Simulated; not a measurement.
# SiNH₂ (quartet): r2SCANh, wB97M-V over a scan of the distance Si1–N2, cc-pVDZ, part 2 of 3

Gaussian basis; cc-pVDZ, all electrons in the functionals. The steps go on from the part before.

### 14 wB97M-V, 1.672 Å

The input, in.yaml:

```yaml
crystal:
  periodic: [false, false, false]
  atoms:
    - {symbol: Si, position_ang: [0.000000, 0.000000, 0.499721]}
    - {symbol: N, position_ang: [0.000000, 0.000000, -1.172279]}
    - {symbol: H, position_ang: [0.000000, 1.301958, 1.183026]}
    - {symbol: H, position_ang: [0.000000, -1.301958, 1.183026]}
basis:
  gaussian: {orbitals: cc-pVDZ}
magnetization: {spin_polarized: true, initial_magnetization: 3}
hamiltonian: {xc: {name: wB97M-V}}
output: {forces: true, orbitals: {seedname: orbitals}}
```

Launch:

```console
$ dft run in.yaml --threads 1 --pin off --events-out ev --progress --plain --max-ram 2393MiB
```

Log:

```text
Functional definition: wB97M-V
  name "wB97M-V"
  cite "Mardirossian & Head-Gordon, J. Chem. Phys. 144, 214110 (2016) doi:10.1063/1.4952647"
  cite "Becke, J. Chem. Phys. 107, 8554 (1997) doi:10.1063/1.475007"
  cite "Vydrov & Van Voorhis, J. Chem. Phys. 133, 244103 (2010) doi:10.1063/1.3521275"
  # Of w^i u^j: cxij and so on, Table III.
  parameter omega = 0.3/bohr
  parameter cx = 0.15
  parameter cx01 = 1.007
  parameter cx10 = 0.259
  parameter css00 = 0.443
  parameter css04 = -1.437
  parameter css10 = -4.535
  parameter css20 = -3.390
  parameter css43 = 4.278
  parameter cos00 = 1.000
  parameter cos10 = 1.358
  parameter cos20 = 2.924
  parameter cos21 = -8.812
  parameter cos60 = -1.390
  parameter cos61 = 9.142
  parameter b = 6.0
  parameter c = 0.01
  gx(w, u) = 1 - cx + cx01*u + cx10*w
  gss(w, u) = css00 + css04*u^4 + css10*w + css20*w^2 + css43*w^4*u^3
  gos(w, u) = cos00 + cos10*w + (cos20 + cos21*u)*w^2 + (cos60 + cos61*u)*w^6
  exchange = spin_sum(e_x_unif_sr(omega)*gx(b97_w, b97_u_x)) + cx*exact_x_sr(omega) + exact_x_lr(omega)
  correlation = spin_sum(e_c_pw_mod_same_spin*gss(b97_w, b97_u_same))
      + integral(e_c_pw_mod_opposite_spin*gos(b97_w_opposite, b97_u_opposite)) + vv10(b, c)
405 factors; integrals over basis functions are off by at most 1.1e-3 eV
133 factors; integrals over basis functions are off by at most 8.5e-6 eV
mean field evaluation 1: about -9391.9088 eV, gradient 1.1e1 eV
mean field evaluation 2: about -9392.3849 eV, gradient 7.5e0 eV
mean field evaluation 4: about -9392.6867 eV, gradient 3.2e-1 eV
mean field evaluation 8: about -9392.7335 eV, gradient 3.7e-2 eV
mean field evaluation 16: about -9392.7335 eV, gradient 2.7e-5 eV
mean field -9392.73352371 eV, -345.1765903730 hartree, gradient 2.7e-5 eV, S^2 3.755525; 1 other end points of the search recorded, 0 dependent functions left out
the calculation of the forces begins
reference -9392.73355377 eV, -345.1765914775 hartree; 13, 10 occupied and 29, 32 virtual orbitals, 405 factors
Total energy: -9392.73355377 eV, -345.1765914775 hartree
Atom 0 at     0.000000     0.000000     0.499721 Å, force     0.000000    -0.000000     5.294191 eV/Å
Atom 1 at     0.000000     0.000000    -1.172279 Å, force    -0.000000    -0.000000    -5.473718 eV/Å
Atom 2 at     0.000000     1.301958     1.183026 Å, force    -0.000000     0.046521     0.089763 eV/Å
Atom 3 at     0.000000    -1.301958     1.183026 Å, force     0.000000    -0.046521     0.089763 eV/Å
Dipole moment:     0.000000     0.000000     0.229278 e Å
```

Run time: 2.9 s. Hardware: 1 thread of Intel Xeon 6975P-C, shared host.

From the report: ⟨S²⟩ of the determinant 3.756 (pure quartet: 3.75).

### 15 wB97M-V, 1.849 Å

The input, in.yaml:

```yaml
crystal:
  periodic: [false, false, false]
  atoms:
    - {symbol: Si, position_ang: [0.000000, 0.000000, 0.555774]}
    - {symbol: N, position_ang: [0.000000, 0.000000, -1.292740]}
    - {symbol: H, position_ang: [0.000000, 1.301958, 1.239079]}
    - {symbol: H, position_ang: [0.000000, -1.301958, 1.239079]}
basis:
  gaussian: {orbitals: cc-pVDZ}
magnetization: {spin_polarized: true, initial_magnetization: 3}
hamiltonian: {xc: {name: wB97M-V}}
output: {forces: true, orbitals: {seedname: orbitals}}
```

Same command.

Log:

```text
Functional definition: wB97M-V
  name "wB97M-V"
  cite "Mardirossian & Head-Gordon, J. Chem. Phys. 144, 214110 (2016) doi:10.1063/1.4952647"
  cite "Becke, J. Chem. Phys. 107, 8554 (1997) doi:10.1063/1.475007"
  cite "Vydrov & Van Voorhis, J. Chem. Phys. 133, 244103 (2010) doi:10.1063/1.3521275"
  # Of w^i u^j: cxij and so on, Table III.
  parameter omega = 0.3/bohr
  parameter cx = 0.15
  parameter cx01 = 1.007
  parameter cx10 = 0.259
  parameter css00 = 0.443
  parameter css04 = -1.437
  parameter css10 = -4.535
  parameter css20 = -3.390
  parameter css43 = 4.278
  parameter cos00 = 1.000
  parameter cos10 = 1.358
  parameter cos20 = 2.924
  parameter cos21 = -8.812
  parameter cos60 = -1.390
  parameter cos61 = 9.142
  parameter b = 6.0
  parameter c = 0.01
  gx(w, u) = 1 - cx + cx01*u + cx10*w
  gss(w, u) = css00 + css04*u^4 + css10*w + css20*w^2 + css43*w^4*u^3
  gos(w, u) = cos00 + cos10*w + (cos20 + cos21*u)*w^2 + (cos60 + cos61*u)*w^6
  exchange = spin_sum(e_x_unif_sr(omega)*gx(b97_w, b97_u_x)) + cx*exact_x_sr(omega) + exact_x_lr(omega)
  correlation = spin_sum(e_c_pw_mod_same_spin*gss(b97_w, b97_u_same))
      + integral(e_c_pw_mod_opposite_spin*gos(b97_w_opposite, b97_u_opposite)) + vv10(b, c)
405 factors; integrals over basis functions are off by at most 1.1e-3 eV
133 factors; integrals over basis functions are off by at most 7.1e-6 eV
mean field evaluation 1: about -9392.6270 eV, gradient 9.3e0 eV
mean field evaluation 2: about -9392.9786 eV, gradient 5.7e0 eV
mean field evaluation 4: about -9393.1642 eV, gradient 2.4e-1 eV
mean field evaluation 8: about -9393.2054 eV, gradient 2.9e-2 eV
mean field evaluation 16: about -9393.2055 eV, gradient 3.4e-5 eV
mean field -9393.20546266 eV, -345.1939338095 hartree, gradient 3.4e-5 eV, S^2 3.756917; 0 other end points of the search recorded, 0 dependent functions left out
the calculation of the forces begins
reference -9393.20549256 eV, -345.1939349084 hartree; 13, 10 occupied and 29, 32 virtual orbitals, 405 factors
Total energy: -9393.20549256 eV, -345.1939349084 hartree
Atom 0 at     0.000000     0.000000     0.555774 Å, force    -0.000000     0.000000     0.407014 eV/Å
Atom 1 at     0.000000     0.000000    -1.292740 Å, force    -0.000000    -0.000000    -0.497320 eV/Å
Atom 2 at     0.000000     1.301958     1.239079 Å, force    -0.000000     0.039473     0.045153 eV/Å
Atom 3 at     0.000000    -1.301958     1.239079 Å, force     0.000000    -0.039473     0.045153 eV/Å
Dipole moment:     0.000000    -0.000000     0.272378 e Å
```

It took 2.7 s on 1 thread of Intel Xeon 6975P-C, shared host.

From the report: ⟨S²⟩ of the determinant 3.757 (pure quartet: 3.75).

### 16 wB97M-V, 2.074 Å

The input, in.yaml:

```yaml
crystal:
  periodic: [false, false, false]
  atoms:
    - {symbol: Si, position_ang: [0.000000, 0.000000, 0.627378]}
    - {symbol: N, position_ang: [0.000000, 0.000000, -1.446622]}
    - {symbol: H, position_ang: [0.000000, 1.301958, 1.310683]}
    - {symbol: H, position_ang: [0.000000, -1.301958, 1.310683]}
basis:
  gaussian: {orbitals: cc-pVDZ}
magnetization: {spin_polarized: true, initial_magnetization: 3}
hamiltonian: {xc: {name: wB97M-V}}
output: {forces: true, orbitals: {seedname: orbitals}}
```

Same command.

Log:

```text
Functional definition: wB97M-V
  name "wB97M-V"
  cite "Mardirossian & Head-Gordon, J. Chem. Phys. 144, 214110 (2016) doi:10.1063/1.4952647"
  cite "Becke, J. Chem. Phys. 107, 8554 (1997) doi:10.1063/1.475007"
  cite "Vydrov & Van Voorhis, J. Chem. Phys. 133, 244103 (2010) doi:10.1063/1.3521275"
  # Of w^i u^j: cxij and so on, Table III.
  parameter omega = 0.3/bohr
  parameter cx = 0.15
  parameter cx01 = 1.007
  parameter cx10 = 0.259
  parameter css00 = 0.443
  parameter css04 = -1.437
  parameter css10 = -4.535
  parameter css20 = -3.390
  parameter css43 = 4.278
  parameter cos00 = 1.000
  parameter cos10 = 1.358
  parameter cos20 = 2.924
  parameter cos21 = -8.812
  parameter cos60 = -1.390
  parameter cos61 = 9.142
  parameter b = 6.0
  parameter c = 0.01
  gx(w, u) = 1 - cx + cx01*u + cx10*w
  gss(w, u) = css00 + css04*u^4 + css10*w + css20*w^2 + css43*w^4*u^3
  gos(w, u) = cos00 + cos10*w + (cos20 + cos21*u)*w^2 + (cos60 + cos61*u)*w^6
  exchange = spin_sum(e_x_unif_sr(omega)*gx(b97_w, b97_u_x)) + cx*exact_x_sr(omega) + exact_x_lr(omega)
  correlation = spin_sum(e_c_pw_mod_same_spin*gss(b97_w, b97_u_same))
      + integral(e_c_pw_mod_opposite_spin*gos(b97_w_opposite, b97_u_opposite)) + vv10(b, c)
405 factors; integrals over basis functions are off by at most 1.2e-3 eV
133 factors; integrals over basis functions are off by at most 8.9e-6 eV
mean field evaluation 1: about -9392.4975 eV, gradient 8.3e0 eV
mean field evaluation 2: about -9392.7678 eV, gradient 5.3e0 eV
mean field evaluation 4: about -9392.9329 eV, gradient 2.1e-1 eV
mean field evaluation 8: about -9392.9692 eV, gradient 3.1e-2 eV
mean field evaluation 16: about -9392.9692 eV, gradient 4.4e-5 eV
mean field -9392.96921074 eV, -345.1852517114 hartree, gradient 4.4e-5 eV, S^2 3.763149; 0 other end points of the search recorded, 0 dependent functions left out
the calculation of the forces begins
reference -9392.96924079 eV, -345.1852528158 hartree; 13, 10 occupied and 29, 32 virtual orbitals, 405 factors
Total energy: -9392.96924079 eV, -345.1852528158 hartree
Atom 0 at     0.000000     0.000000     0.627378 Å, force    -0.000000    -0.000000    -2.166145 eV/Å
Atom 1 at     0.000000     0.000000    -1.446622 Å, force    -0.000000     0.000000     2.133660 eV/Å
Atom 2 at     0.000000     1.301958     1.310683 Å, force     0.000000     0.055056     0.016242 eV/Å
Atom 3 at     0.000000    -1.301958     1.310683 Å, force     0.000000    -0.055056     0.016242 eV/Å
Dipole moment:     0.000000    -0.000000     0.313448 e Å
```

Wall time 2.5 s (1 thread of Intel Xeon 6975P-C, shared host).

From the report: ⟨S²⟩ of the determinant 3.763 (pure quartet: 3.75).

From 1.849 Å: +22.8 kJ/mol.

### 17 wB97M-V, 2.306 Å

The input, in.yaml:

```yaml
crystal:
  periodic: [false, false, false]
  atoms:
    - {symbol: Si, position_ang: [0.000000, 0.000000, 0.701050]}
    - {symbol: N, position_ang: [0.000000, 0.000000, -1.604950]}
    - {symbol: H, position_ang: [0.000000, 1.301958, 1.384355]}
    - {symbol: H, position_ang: [0.000000, -1.301958, 1.384355]}
basis:
  gaussian: {orbitals: cc-pVDZ}
magnetization: {spin_polarized: true, initial_magnetization: 3}
hamiltonian: {xc: {name: wB97M-V}}
output: {orbitals: {seedname: orbitals}}
```

The command is unchanged.

Log, cut to the lines that bear on the results:

```text
Functional definition: wB97M-V
  name "wB97M-V"
  cite "Mardirossian & Head-Gordon, J. Chem. Phys. 144, 214110 (2016) doi:10.1063/1.4952647"
  cite "Becke, J. Chem. Phys. 107, 8554 (1997) doi:10.1063/1.475007"
  cite "Vydrov & Van Voorhis, J. Chem. Phys. 133, 244103 (2010) doi:10.1063/1.3521275"
  # Of w^i u^j: cxij and so on, Table III.
[...]
  gx(w, u) = 1 - cx + cx01*u + cx10*w
[...]
405 factors; integrals over basis functions are off by at most 1.2e-3 eV
133 factors; integrals over basis functions are off by at most 8.9e-6 eV
[...]
mean field -9392.36238975 eV, -345.1629514513 hartree, gradient 2.2e-5 eV, S^2 3.791455; 1 other end points of the search recorded, 0 dependent functions left out
reference -9392.36241965 eV, -345.1629525504 hartree; 13, 10 occupied and 29, 32 virtual orbitals, 405 factors
Total energy: -9392.36241965 eV, -345.1629525504 hartree
```

It took 2.4 s on 1 thread of Intel Xeon 6975P-C, shared host.

From the report: ⟨S²⟩ of the determinant 3.791 (pure quartet: 3.75).

From 1.849 Å: +81.3 kJ/mol.

### 18 wB97M-V, 2.605 Å

The input, in.yaml:

```yaml
crystal:
  periodic: [false, false, false]
  atoms:
    - {symbol: Si, position_ang: [0.000000, 0.000000, 0.795999]}
    - {symbol: N, position_ang: [0.000000, 0.000000, -1.809001]}
    - {symbol: H, position_ang: [0.000000, 1.301958, 1.479304]}
    - {symbol: H, position_ang: [0.000000, -1.301958, 1.479304]}
basis:
  gaussian: {orbitals: cc-pVDZ}
magnetization: {spin_polarized: true, initial_magnetization: 3}
hamiltonian: {xc: {name: wB97M-V}}
output: {forces: true, orbitals: {seedname: orbitals}}
```

Launched as before.

Log:

```text
Functional definition: wB97M-V
  name "wB97M-V"
  cite "Mardirossian & Head-Gordon, J. Chem. Phys. 144, 214110 (2016) doi:10.1063/1.4952647"
  cite "Becke, J. Chem. Phys. 107, 8554 (1997) doi:10.1063/1.475007"
  cite "Vydrov & Van Voorhis, J. Chem. Phys. 133, 244103 (2010) doi:10.1063/1.3521275"
  # Of w^i u^j: cxij and so on, Table III.
  parameter omega = 0.3/bohr
  parameter cx = 0.15
  parameter cx01 = 1.007
  parameter cx10 = 0.259
  parameter css00 = 0.443
  parameter css04 = -1.437
  parameter css10 = -4.535
  parameter css20 = -3.390
  parameter css43 = 4.278
  parameter cos00 = 1.000
  parameter cos10 = 1.358
  parameter cos20 = 2.924
  parameter cos21 = -8.812
  parameter cos60 = -1.390
  parameter cos61 = 9.142
  parameter b = 6.0
  parameter c = 0.01
  gx(w, u) = 1 - cx + cx01*u + cx10*w
  gss(w, u) = css00 + css04*u^4 + css10*w + css20*w^2 + css43*w^4*u^3
  gos(w, u) = cos00 + cos10*w + (cos20 + cos21*u)*w^2 + (cos60 + cos61*u)*w^6
  exchange = spin_sum(e_x_unif_sr(omega)*gx(b97_w, b97_u_x)) + cx*exact_x_sr(omega) + exact_x_lr(omega)
  correlation = spin_sum(e_c_pw_mod_same_spin*gss(b97_w, b97_u_same))
      + integral(e_c_pw_mod_opposite_spin*gos(b97_w_opposite, b97_u_opposite)) + vv10(b, c)
406 factors; integrals over basis functions are off by at most 1.2e-3 eV
133 factors; integrals over basis functions are off by at most 1.2e-5 eV
mean field evaluation 1: about -9389.3089 eV, gradient 1.4e1 eV
mean field evaluation 2: about -9389.9271 eV, gradient 1.4e1 eV
mean field evaluation 4: about -9391.1728 eV, gradient 9.4e-1 eV
mean field evaluation 8: about -9391.2549 eV, gradient 7.9e-2 eV
mean field evaluation 16: about -9391.2550 eV, gradient 1.6e-4 eV
mean field evaluation 32: about -9391.5591 eV, gradient 5.2e-2 eV
mean field -9391.55914153 eV, -345.1334326236 hartree, gradient 1.1e-5 eV, S^2 4.031432; 2 other end points of the search recorded, 0 dependent functions left out
the calculation of the forces begins
reference -9391.55917152 eV, -345.1334337259 hartree; 13, 10 occupied and 29, 32 virtual orbitals, 406 factors
Total energy: -9391.55917152 eV, -345.1334337259 hartree
Atom 0 at     0.000000     0.000000     0.795999 Å, force     0.000000     0.000000    -2.397646 eV/Å
Atom 1 at     0.000000     0.000000    -1.809001 Å, force     0.000000    -0.000000     2.207551 eV/Å
Atom 2 at     0.000000     1.301958     1.479304 Å, force    -0.000000     0.171365     0.095048 eV/Å
Atom 3 at     0.000000    -1.301958     1.479304 Å, force     0.000000    -0.171365     0.095048 eV/Å
Dipole moment:    -0.000000     0.000000     0.261861 e Å
```

Run time: 7.5 s. Hardware: 1 thread of Intel Xeon 6975P-C, shared host.

From the report: ⟨S²⟩ of the determinant 4.031 (pure quartet: 3.75).

From 1.849 Å: +158.8 kJ/mol.

### 19 wB97M-V, 3.021 Å

The input, in.yaml:

```yaml
crystal:
  periodic: [false, false, false]
  atoms:
    - {symbol: Si, position_ang: [0.000000, 0.000000, 0.928102]}
    - {symbol: N, position_ang: [0.000000, 0.000000, -2.092898]}
    - {symbol: H, position_ang: [0.000000, 1.301958, 1.611407]}
    - {symbol: H, position_ang: [0.000000, -1.301958, 1.611407]}
basis:
  gaussian: {orbitals: cc-pVDZ}
magnetization: {spin_polarized: true, initial_magnetization: 3}
hamiltonian: {xc: {name: wB97M-V}}
output: {orbitals: {seedname: orbitals}}
```

Same command.

Log, cut to the lines that bear on the results:

```text
Functional definition: wB97M-V
  name "wB97M-V"
  cite "Mardirossian & Head-Gordon, J. Chem. Phys. 144, 214110 (2016) doi:10.1063/1.4952647"
  cite "Becke, J. Chem. Phys. 107, 8554 (1997) doi:10.1063/1.475007"
  cite "Vydrov & Van Voorhis, J. Chem. Phys. 133, 244103 (2010) doi:10.1063/1.3521275"
  # Of w^i u^j: cxij and so on, Table III.
[...]
  gx(w, u) = 1 - cx + cx01*u + cx10*w
[...]
406 factors; integrals over basis functions are off by at most 1.2e-3 eV
133 factors; integrals over basis functions are off by at most 1.5e-5 eV
[...]
mean field -9391.42848893 eV, -345.1286312291 hartree, gradient 8.2e-6 eV, S^2 3.955035; 6 other end points of the search recorded, 0 dependent functions left out
reference -9391.42852169 eV, -345.1286324333 hartree; 13, 10 occupied and 29, 32 virtual orbitals, 406 factors
Total energy: -9391.42852169 eV, -345.1286324333 hartree
```

Run time: 7.5 s. Hardware: 1 thread of Intel Xeon 6975P-C, shared host.

From the report: ⟨S²⟩ of the determinant 3.955 (pure quartet: 3.75).

From 1.849 Å: +171.5 kJ/mol.

### 20 wB97M-V, 3.432 Å

The input, in.yaml:

```yaml
crystal:
  periodic: [false, false, false]
  atoms:
    - {symbol: Si, position_ang: [0.000000, 0.000000, 1.058616]}
    - {symbol: N, position_ang: [0.000000, 0.000000, -2.373384]}
    - {symbol: H, position_ang: [0.000000, 1.301958, 1.741921]}
    - {symbol: H, position_ang: [0.000000, -1.301958, 1.741921]}
basis:
  gaussian: {orbitals: cc-pVDZ}
magnetization: {spin_polarized: true, initial_magnetization: 3}
hamiltonian: {xc: {name: wB97M-V}}
output: {orbitals: {seedname: orbitals}}
```

The command is unchanged.

Log, cut to the lines that bear on the results:

```text
Functional definition: wB97M-V
  name "wB97M-V"
  cite "Mardirossian & Head-Gordon, J. Chem. Phys. 144, 214110 (2016) doi:10.1063/1.4952647"
  cite "Becke, J. Chem. Phys. 107, 8554 (1997) doi:10.1063/1.475007"
  cite "Vydrov & Van Voorhis, J. Chem. Phys. 133, 244103 (2010) doi:10.1063/1.3521275"
  # Of w^i u^j: cxij and so on, Table III.
[...]
  gx(w, u) = 1 - cx + cx01*u + cx10*w
[...]
409 factors; integrals over basis functions are off by at most 1.2e-3 eV
133 factors; integrals over basis functions are off by at most 1.7e-5 eV
[...]
mean field -9391.46752134 eV, -345.1300656441 hartree, gradient 8.2e-6 eV, S^2 3.847848; 4 other end points of the search recorded, 0 dependent functions left out
reference -9391.46755426 eV, -345.1300668536 hartree; 13, 10 occupied and 29, 32 virtual orbitals, 409 factors
Total energy: -9391.46755426 eV, -345.1300668536 hartree
```

It took 7.5 s on 1 thread of Intel Xeon 6975P-C, shared host.

From the report: ⟨S²⟩ of the determinant 3.848 (pure quartet: 3.75).

From 1.849 Å: +167.7 kJ/mol.

### 21 wB97M-V, 3.965 Å

The input, in.yaml:

```yaml
crystal:
  periodic: [false, false, false]
  atoms:
    - {symbol: Si, position_ang: [0.000000, 0.000000, 1.227873]}
    - {symbol: N, position_ang: [0.000000, 0.000000, -2.737127]}
    - {symbol: H, position_ang: [0.000000, 1.301958, 1.911178]}
    - {symbol: H, position_ang: [0.000000, -1.301958, 1.911178]}
basis:
  gaussian: {orbitals: cc-pVDZ}
magnetization: {spin_polarized: true, initial_magnetization: 3}
hamiltonian: {xc: {name: wB97M-V}}
output: {orbitals: {seedname: orbitals}}
```

Same command.

Log, cut to the lines that bear on the results:

```text
Functional definition: wB97M-V
  name "wB97M-V"
  cite "Mardirossian & Head-Gordon, J. Chem. Phys. 144, 214110 (2016) doi:10.1063/1.4952647"
  cite "Becke, J. Chem. Phys. 107, 8554 (1997) doi:10.1063/1.475007"
  cite "Vydrov & Van Voorhis, J. Chem. Phys. 133, 244103 (2010) doi:10.1063/1.3521275"
  # Of w^i u^j: cxij and so on, Table III.
[...]
  gx(w, u) = 1 - cx + cx01*u + cx10*w
[...]
410 factors; integrals over basis functions are off by at most 1.2e-3 eV
133 factors; integrals over basis functions are off by at most 1.8e-5 eV
[...]
mean field -9391.46433659 eV, -345.1299486064 hartree, gradient 7.0e-6 eV, S^2 3.818580; 4 other end points of the search recorded, 0 dependent functions left out
reference -9391.46437051 eV, -345.1299498531 hartree; 13, 10 occupied and 29, 32 virtual orbitals, 410 factors
Total energy: -9391.46437051 eV, -345.1299498531 hartree
```

Wall time 7 s (1 thread of Intel Xeon 6975P-C, shared host).

From the report: ⟨S²⟩ of the determinant 3.819 (pure quartet: 3.75).

From 1.849 Å: +168.0 kJ/mol.

[end of part 2 of 3]
